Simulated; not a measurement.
**H₃O (doublet): correlated methods under varied settings at distance O1–H3 along a hydrogen transfer = 1.186 Å**

Aim: run H₃O (doublet) at one geometry under a spread of methods and options, and see what each costs and gives.

Computed with an electronic-structure code, Gaussian basis. Level: the settings change from run to run.

8 further runs of the same task are left out: 1 for a mislabelled method, 7 that didn't finish.

## Step 1: What is computed

The geometry derives from fragments relaxed apart (PBE0/def2-TZVP) and kept rigid, so it is no stationary point. A hydrogen atom is moved between rigid fragments.

4 atoms, charge 0, spin multiplicity 2.

Atoms are counted from 1 here; the program's logs count them from 0.

Bond lengths: O1–H2 0.960 Å, O1–H3 1.186 Å, H3–H4 0.745 Å. Angles: H2–O1–H3 105.1°, O1–H3–H4 180.0°.

As a file:

```xyz
4
H3O
O    -0.1519   -0.0491    0.0000
H    -0.4013    0.8775    0.0000
H     1.0341   -0.0491    0.0000
H     1.7791   -0.0491    0.0000
```

## Step 2: MRCISD+Q(relaxed)(3,2)/6-31G*

in.yaml

```yaml
crystal:
  periodic: [false, false, false]
  atoms:
    - {symbol: O, position_ang: [-0.151944, -0.049094, 0.000000]}
    - {symbol: H, position_ang: [-0.401253, 0.877481, 0.000000]}
    - {symbol: H, position_ang: [1.034056, -0.049094, 0.000000]}
    - {symbol: H, position_ang: [1.779056, -0.049094, 0.000000]}
basis:
  gaussian: {orbitals: "6-31G*"}
magnetization: {spin_polarized: false, initial_magnetization: 1}
correlation: {method: fic_mrcisd_q_relaxed, electrons: valence, active_space: {window: {electrons: 3, orbitals: 2}, states: [{multiplicity: 2, weights: [1, 0.5]}]}}
scf: {lower_state_search: off}
```

Started as:

```sh
dft run in.yaml --threads 1 --pin off --events-out ev --progress --plain --max-ram 2393MiB
```

Output, cut to the lines that bear on the results:

```text
Functional definition: HF
  name "HF"
  cite "Fock, Z. Phys. 61, 126 (1930) doi:10.1007/BF01340294"
  parent pbe
[...]
348 factors; integrals over basis functions are off by at most 9.4e-8 eV
[...]
mean field -2080.23894169 eV, -76.4473710705 hartree, gradient 3.7e-6 eV, S^2 0.750000; 0 other end points of the search recorded, 0 dependent functions left out
reference -2080.23894169 eV, -76.4473710705 hartree; 6, 5 occupied and 15, 16 virtual orbitals, 348 factors
state -2080.20700177 eV, -76.4461973000 hartree
state -2079.04304391 eV, -76.4034226378 hartree
contracted CI cycle   1: correlation 0.00000000 eV, 0.0000000000 hartree, residual 2.34e1 eV
contracted CI cycle   2: correlation -5.05207833 eV, -0.1856604543 hartree, residual 3.99e0 eV
contracted CI cycle   3: correlation -5.29936229 eV, -0.1947479721 hartree, residual 1.38e0 eV
contracted CI cycle   4: correlation -5.33497794 eV, -0.1960568230 hartree, residual 4.76e-1 eV
contracted CI cycle   5: correlation -5.34047194 eV, -0.1962587239 hartree, residual 1.91e-1 eV
contracted CI cycle   6: correlation -5.34107353 eV, -0.1962808319 hartree, residual 5.89e-2 eV
contracted CI cycle   7: correlation -5.34113804 eV, -0.1962832025 hartree, residual 2.07e-2 eV
contracted CI cycle   8: correlation -5.34114761 eV, -0.1962835544 hartree, residual 8.79e-3 eV
contracted CI cycle   9: correlation -5.34114894 eV, -0.1962836033 hartree, residual 2.60e-3 eV
contracted CI cycle  10: correlation -5.34114903 eV, -0.1962836066 hartree, residual 5.94e-4 eV
state -2080.20700177 eV, -76.4461973000 hartree; corrected -2085.95115896 eV, -76.6572911831 hartree
contracted CI cycle   1: correlation 0.00000000 eV, 0.0000000000 hartree, residual 2.25e1 eV
contracted CI cycle   2: correlation -4.69215781 eV, -0.1724336192 hartree, residual 3.13e0 eV
contracted CI cycle   3: correlation -4.82797325 eV, -0.1774247446 hartree, residual 8.75e-1 eV
contracted CI cycle   4: correlation -4.83896270 eV, -0.1778285991 hartree, residual 2.34e-1 eV
contracted CI cycle   5: correlation -4.83985123 eV, -0.1778612521 hartree, residual 7.21e-2 eV
contracted CI cycle   6: correlation -4.83993174 eV, -0.1778642108 hartree, residual 2.22e-2 eV
contracted CI cycle   7: correlation -4.83994048 eV, -0.1778645320 hartree, residual 7.55e-3 eV
contracted CI cycle   8: correlation -4.83994145 eV, -0.1778645675 hartree, residual 2.45e-3 eV
contracted CI cycle   9: correlation -4.83994154 eV, -0.1778645709 hartree, residual 7.56e-4 eV
state -2079.04304391 eV, -76.4034226378 hartree; corrected -2084.14680645 eV, -76.5909824514 hartree
Total energy: -2085.34970812 eV, -76.6351882726 hartree
Checks for a lower state left out: stability, starts, cluster_reference, orbital_swaps, neighbouring_geometries, increment
```

It took 0.36 s on 1 thread of Intel Xeon Platinum 8488C, shared host.

From the report: 1 determinant; active occupations (of the averaged states) 1.67, 1.33.

## Step 3: BCCD on UHF/STO-3G

in.yaml

```yaml
crystal:
  periodic: [false, false, false]
  atoms:
    - {symbol: O, position_ang: [-0.151944, -0.049094, 0.000000]}
    - {symbol: H, position_ang: [-0.401253, 0.877481, 0.000000]}
    - {symbol: H, position_ang: [1.034056, -0.049094, 0.000000]}
    - {symbol: H, position_ang: [1.779056, -0.049094, 0.000000]}
basis:
  gaussian: {orbitals: STO-3G}
magnetization: {spin_polarized: true, initial_magnetization: 1}
correlation: {method: bccd, electrons: outside_noble_gas}
accuracy: high
scf: {lower_state_search: light}
output: {forces: true}
```

Launched as before.

Output, cut to the lines that bear on the results:

```text
Functional definition: HF
  name "HF"
  cite "Fock, Z. Phys. 61, 126 (1930) doi:10.1007/BF01340294"
  parent pbe
[...]
107 factors; integrals over basis functions are off by at most 2.6e-8 eV
[...]
mean field -2052.44360279 eV, -75.4259112063 hartree, gradient 1.9e-8 eV, S^2 0.767190; 6 other end points of the search recorded, 0 dependent functions left out
determinant -2052.44360279 eV, -75.4259112063 hartree, with singles and doubles -2053.77639354 eV, -75.4748903628 hartree
determinant -2051.75239565 eV, -75.4005098125 hartree, with singles and doubles -2052.93846284 eV, -75.4440969779 hartree
1 core orbitals not correlated: weight in the atoms' cores, before any rotation towards them, 1.000 or more for the frozen orbitals, at most 0.000 for the correlated occupied ones
reference -2052.44360279 eV, -75.4259112063 hartree; 5, 4 occupied and 2, 3 virtual orbitals, 107 factors
second order -0.89007853 eV of doubles, -0.00000000 eV of singles
cycle   1  -1.33265322 eV  change    1.4e-4 eV  update   1.6e-3
[...]
cycle  16  -1.33231080 eV  change   4.8e-10 eV  update  8.6e-10
[...]
Total energy: -2053.77591359 eV, -75.4748727251 hartree
Atom 0 at    -0.151944    -0.049094     0.000000 Å, force    -3.656061    -4.786300    -0.000000 eV/Å
Atom 1 at    -0.401253     0.877481     0.000000 Å, force    -0.846525     4.668851     0.000000 eV/Å
Atom 2 at     1.034056    -0.049094     0.000000 Å, force     1.337885    -0.205132    -0.000000 eV/Å
Atom 3 at     1.779056    -0.049094     0.000000 Å, force     3.164702     0.322581     0.000000 eV/Å
Dipole moment:    -0.093817     0.253654    -0.000000 e Å
```

Wall time 0.33 s (1 thread of Intel Xeon Platinum 8488C, shared host).

From the report: ⟨S²⟩ of the determinant 0.767 (pure doublet: 0.75); correlation -1.3323 eV; largest double amplitude 0.07.

## Step 4: CCSD(T) on UHF/6-31++G**

Changes to in.yaml since step 3:

```diff
@@ -8,7 +8,5 @@
 basis:
-  gaussian: {orbitals: STO-3G}
+  gaussian: {orbitals: "6-31++G**"}
 magnetization: {spin_polarized: true, initial_magnetization: 1}
-correlation: {method: bccd, electrons: outside_noble_gas}
-accuracy: high
-scf: {lower_state_search: light}
+correlation: {method: ccsd_t, electrons: outside_noble_gas}
 output: {forces: true}
```

Launched as before.

Output, cut to the lines that bear on the results:

```text
Functional definition: HF
  name "HF"
  cite "Fock, Z. Phys. 61, 126 (1930) doi:10.1007/BF01340294"
  parent pbe
[...]
335 factors; integrals over basis functions are off by at most 1.3e-3 eV
[...]
mean field -2081.05098002 eV, -76.4772129287 hartree, gradient 8.5e-6 eV, S^2 0.779204; 4 other end points of the search recorded, 0 dependent functions left out
determinant -2081.05098002 eV, -76.4772129287 hartree, with singles and doubles -2086.98673153 eV, -76.6953477735 hartree
determinant -2079.73566664 eV, -76.4288760535 hartree, with singles and doubles -2085.18332150 eV, -76.6290736772 hartree
1 core orbitals not correlated: weight in the atoms' cores, before any rotation towards them, 1.000 or more for the frozen orbitals, at most 0.000 for the correlated occupied ones
reference -2081.05098002 eV, -76.4772129287 hartree; 5, 4 occupied and 31, 32 virtual orbitals, 335 factors
second order -5.42386920 eV of doubles, -0.00000000 eV of singles
cycle   1  -5.92185362 eV  change   -2.2e-1 eV  update   2.0e-2
[...]
cycle  13  -5.94581077 eV  change    4.5e-7 eV  update   4.2e-7
perturbative correction -0.10783323 eV, -0.0039627981 hartree
[...]
Total energy: -2087.10462402 eV, -76.6996802424 hartree
Atom 0 at    -0.151944    -0.049094     0.000000 Å, force    -1.253546    -0.971094    -0.000000 eV/Å
Atom 1 at    -0.401253     0.877481     0.000000 Å, force     0.087909     0.826688     0.000000 eV/Å
Atom 2 at     1.034056    -0.049094     0.000000 Å, force    -2.523879    -0.011688    -0.000000 eV/Å
Atom 3 at     1.779056    -0.049094     0.000000 Å, force     3.689517     0.156093     0.000000 eV/Å
Dipole moment:     0.118116     0.353550     0.000000 e Å
```

Run time: 1.8 s. Hardware: 1 thread of Intel Xeon Platinum 8488C, shared host.

From the report: ⟨S²⟩ of the determinant 0.779 (pure doublet: 0.75); correlation -6.0536 eV; T1 0.025; largest double amplitude 0.04.

## Step 5: BCCD on ROHF/def2-SVPD

Changes to in.yaml since step 4:

```diff
@@ -8,5 +8,6 @@
 basis:
-  gaussian: {orbitals: "6-31++G**"}
-magnetization: {spin_polarized: true, initial_magnetization: 1}
-correlation: {method: ccsd_t, electrons: outside_noble_gas}
+  gaussian: {orbitals: def2-SVPD}
+magnetization: {spin_polarized: false, initial_magnetization: 1}
+hamiltonian: {pseudopotentials: {relativity: scalar}}
+correlation: {method: bccd, electrons: outside_noble_gas}
 output: {forces: true}
```

Launched as before.

Output, cut to the lines that bear on the results:

```text
Functional definition: HF
  name "HF"
  cite "Fock, Z. Phys. 61, 126 (1930) doi:10.1007/BF01340294"
  parent pbe
[...]
458 factors; integrals over basis functions are off by at most 1.1e-3 eV
[...]
mean field -2080.39709584 eV, -76.4531831283 hartree, gradient 1.3e-6 eV, S^2 0.750000; 6 other end points of the search recorded, 0 dependent functions left out
[...]
determinant -2080.39709584 eV, -76.4531831283 hartree, with singles and doubles -2087.07040046 eV, -76.6984225498 hartree
determinant -2079.22151970 eV, -76.4099815021 hartree, with singles and doubles -2085.19430768 eV, -76.6294774117 hartree
1 core orbitals not correlated: weight in the atoms' cores, before any rotation towards them, 1.000 or more for the frozen orbitals, at most 0.000 for the correlated occupied ones
reference -2080.39709584 eV, -76.4531831283 hartree; 5, 4 occupied and 41, 42 virtual orbitals, 458 factors
second order -5.99620552 eV of doubles, -0.17579954 eV of singles
cycle   1  -6.64668979 eV  change   -2.2e-1 eV  update   2.3e-2
[...]
cycle  13  -6.65790408 eV  change   -3.0e-7 eV  update   5.8e-7
[...]
Total energy: -2087.05499992 eV, -76.6978565902 hartree
Relativity: scalar
Atom 0 at    -0.151944    -0.049094     0.000000 Å, force    -1.245603    -0.921408    -0.000000 eV/Å
Atom 1 at    -0.401253     0.877481     0.000000 Å, force     0.175694     0.744577    -0.000000 eV/Å
Atom 2 at     1.034056    -0.049094     0.000000 Å, force    -3.306680    -0.009344     0.000000 eV/Å
Atom 3 at     1.779056    -0.049094     0.000000 Å, force     4.376589     0.186176    -0.000000 eV/Å
Dipole moment:     0.100945     0.303671     0.000000 e Å
```

Run time: 5.5 s. Hardware: 1 thread of Intel Xeon Platinum 8488C, shared host.

From the report: correlation -6.6579 eV; largest double amplitude 0.04.

## Step 6: The runs in one table

```
                                                 level         correlated  functions  energy (eV)    time
MRCISD+Q(relaxed)(3,2)/6-31G* (mean of several states)            valence         21   -2085.3497  0.36 s
                                    BCCD on UHF/STO-3G  outside noble gas          8   -2053.7759  0.33 s
                              CCSD(T) on UHF/6-31++G**  outside noble gas         37   -2087.1046   1.8 s
               BCCD on ROHF/def2-SVPD (relativity set)  outside noble gas         47   -2087.0550   5.5 s
```

## Step 7: Summary of results

| quantity | value |
| --- | --- |
| runs | 4 |
| quickest | BCCD on UHF/STO-3G, 0.33 s |
| slowest | BCCD on ROHF/def2-SVPD (relativity set), 5.5 s |

**Reading.** Total energies in different bases, with other cores or another treatment of relativity can't be set against each other. BCCD on ROHF/def2-SVPD (relativity set) took 17 times as long as BCCD on UHF/STO-3G; the jobs differ in more than the method.
